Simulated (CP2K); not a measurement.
# CS (SMILES [C-]#[S+]) at PM3

What is the vertical singlet–triplet gap of CS at PM3? 

The results are computed with CP2K 2026.2.

8 further runs of the same task are left out: 7 that didn't finish, 1 set aside as unsound or not needed.

**What was measured.**

NIST CCCBDB quotes, for the gas: dipole moment 1.98 D.

The runs below are set against these values where they give the same quantity.

## 1. The molecule

The species is CS (2 atoms), meant as a singlet with charge 0. SMILES: `[C-]#[S+]`. The bond length is the measured one.

Bond lengths: C1–S2 1.535 Å.

## 2. The energy at PM3

job.inp

```
&FORCE_EVAL
 METHOD QUICKSTEP
 &DFT
  CHARGE 0
  MULTIPLICITY 1
  &QS
   METHOD PM3
   EPS_DEFAULT 1.0E-10
   &SE
    &COULOMB
     CUTOFF [angstrom] 50
     RC_RANGE [angstrom] 0
    &END COULOMB
    &EXCHANGE
     CUTOFF [angstrom] 50
     RC_RANGE [angstrom] 0
    &END EXCHANGE
   &END SE
  &END QS
  # isolated system
  &POISSON
   PERIODIC NONE
   POISSON_SOLVER ANALYTIC
  &END POISSON
  &SCF
   SCF_GUESS ATOMIC
   EPS_SCF 1.0E-06
   MAX_SCF 40
   &OT ON
    MINIMIZER DIIS
    PRECONDITIONER FULL_ALL
   &END OT
   &OUTER_SCF
    EPS_SCF 1.0E-06
    MAX_SCF 8
   &END OUTER_SCF
  &END SCF
  &PRINT
   &MOMENTS
    PERIODIC F
    REFERENCE COM
    MAX_MOMENT 1
   &END MOMENTS
   &MO_CUBES
    NLUMO 3
    NHOMO -1
    WRITE_CUBE F
   &END MO_CUBES
   &HIRSHFELD OFF
   &END HIRSHFELD
  &END PRINT
 &END DFT
 # atoms, cell and kinds
 &SUBSYS
  # vacuum box
  &CELL
   ABC [angstrom] 10 10 11.5
   PERIODIC NONE
  &END CELL
  &COORD
   C      0.000000     0.000000     0.000000
   S      0.000000     0.000000     1.534941
  &END COORD
  &TOPOLOGY
   &CENTER_COORDINATES
   &END CENTER_COORDINATES
  &END TOPOLOGY
 &END SUBSYS
&END FORCE_EVAL
&GLOBAL
 PROJECT_NAME job
 RUN_TYPE ENERGY
 PRINT_LEVEL MEDIUM
&END GLOBAL
```

Command:

```console
$ OMP_NUM_THREADS=1 cp2k.psmp -i job.inp > job.out 2>&1
```

Standard output:

```text
CP2K| version string:                                       CP2K version 2026.2
[...]
 GLOBAL| Method name                                                        CP2K
[...]
 GLOBAL| Run type                                                         ENERGY
[...]
                             - Atoms:                                          2
[...]
                             - Spherical basis functions:                      8
[...]
 Number of electrons:                                                         10
[...]
     1 OT DIIS     0.15E+00    0.0     0.31688727       -10.2275627556 -1.02E+01
[...]
    20 OT DIIS     0.15E+00    0.0     0.00000024       -11.0472849565 -1.20E-11
  *** SCF run converged in    20 steps ***
  Core-core repulsion energy [eV]:                            170.56063293406905
  Core Hamiltonian energy [eV]:                              -460.10420043957322
  Two-electron integral energy [eV]:                          -22.13668803898343
  Electronic energy [eV]:                                    -471.17254445906502
  Total energy [eV]:                                         -300.61191152499595
  Atomic reference energy [eV]:                               304.97352397970144
  Heat of formation [kcal/mol]:                               100.58118060497192
[...]
 SE_DIPOLE| Moment [Debye]         -0.00000119       0.00000048      -0.66888111
 SE_DIPOLE| Derivative [a.u.]       0.00000000       0.00000000       0.00000000
 *** WARNING in qs_scf_post_se.F:140 :: Printing of MO cube files not ***
 *** implemented for Semi-Empirical method.                           ***
 ENERGY| Total FORCE_EVAL ( QS ) energy [hartree]            -11.047284956533611
[...]
```

It took 0.38 s on 1 thread of Arm Neoverse V1, shared host.

## 3. The triplet at the same level

mol.inp

```
&global
  project_name mol
  run_type ENERGY
  print_level MEDIUM
&end global

&force_eval
  method QUICKSTEP
  &dft
    charge 0
    multiplicity 3
    uks T
    # Quickstep
    &qs
      method PM3
      eps_default 1.0E-10
      &se
        &coulomb
          cutoff [angstrom] 50
          rc_range [angstrom] 0
        &end coulomb
        &exchange
          cutoff [angstrom] 50
          rc_range [angstrom] 0
        &end exchange
      &end se
    &end qs
    # no periodic images
    &poisson
      periodic NONE
      poisson_solver ANALYTIC
    &end poisson
    # self-consistent field
    &scf
      scf_guess ATOMIC
      eps_scf 1.0E-06
      max_scf 40
      &ot ON
        minimizer DIIS
        preconditioner FULL_ALL
      &end ot
      &outer_scf
        eps_scf 1.0E-06
        max_scf 8
      &end outer_scf
    &end scf
    &print
      &moments
        periodic F
        reference COM
        max_moment 1
      &end moments
      &mo_cubes
        nlumo 3
        nhomo -1
        write_cube F
      &end mo_cubes
      &hirshfeld OFF
      &end hirshfeld
    &end print
  &end dft
  # structure
  &subsys
    &cell
      abc [angstrom] 10 10 11.5
      periodic NONE
    &end cell
    &coord
      C      0.000000     0.000000     0.000000
      S      0.000000     0.000000     1.534941
    &end coord
    &topology
      &center_coordinates
      &end center_coordinates
    &end topology
  &end subsys
&end force_eval
```

Command:

```console
$ OMP_NUM_THREADS=1 cp2k.psmp -i mol.inp > mol.out 2>&1
```

Standard output:

```text
CP2K| version string:                                       CP2K version 2026.2
[...]
 GLOBAL| Method name                                                        CP2K
[...]
 GLOBAL| Run type                                                         ENERGY
[...]
                             - Atoms:                                          2
[...]
                             - Spherical basis functions:                      8
[...]
 Number of electrons:                                                          6
[...]
     1 OT DIIS     0.15E+00    0.0     0.15949625       -10.2240760022 -1.02E+01
[...]
    14 OT DIIS     0.15E+00    0.0     0.00000063       -10.9983928238 -2.13E-10
  *** SCF run converged in    14 steps ***
  Core-core repulsion energy [eV]:                            170.56063293406905
  Core Hamiltonian energy [eV]:                              -453.68165377596421
  Two-electron integral energy [eV]:                          -32.32093618077958
  Electronic energy [eV]:                                    -469.84212186635403
  Total energy [eV]:                                         -299.28148893228496
  Atomic reference energy [eV]:                               304.97352397970144
  Heat of formation [kcal/mol]:                               131.26145687161460
[...]
 SE_DIPOLE| Moment [Debye]         -0.00001266      -0.00000339       0.29382985
 SE_DIPOLE| Derivative [a.u.]       0.00000000       0.00000000       0.00000000
 *** WARNING in qs_scf_post_se.F:140 :: Printing of MO cube files not ***
 *** implemented for Semi-Empirical method.                           ***
 ENERGY| Total FORCE_EVAL ( QS ) energy [hartree]            -10.998392823751088
[...]
```

Run time: 1 s. Hardware: 1 thread of Arm Neoverse V1, shared host.

## 4. What came out

At PM3:

```
                                        quantity           value
                           singlet: total energy    -11.04728 Eh
                          singlet: dipole moment          0.67 D
                      singlet: heat of formation  100.6 kcal/mol
                           triplet: total energy    -10.99839 Eh
                          triplet: dipole moment          0.29 D
                      triplet: heat of formation  131.3 kcal/mol
vertical energy of the triplet above the singlet        1.330 eV
```

At this shape the triplet lies 1.33 eV (31 kcal/mol) above the singlet. The measured dipole moment is 1.98 D (NIST CCCBDB); the computed value is 1.31 D (66 %) too low.
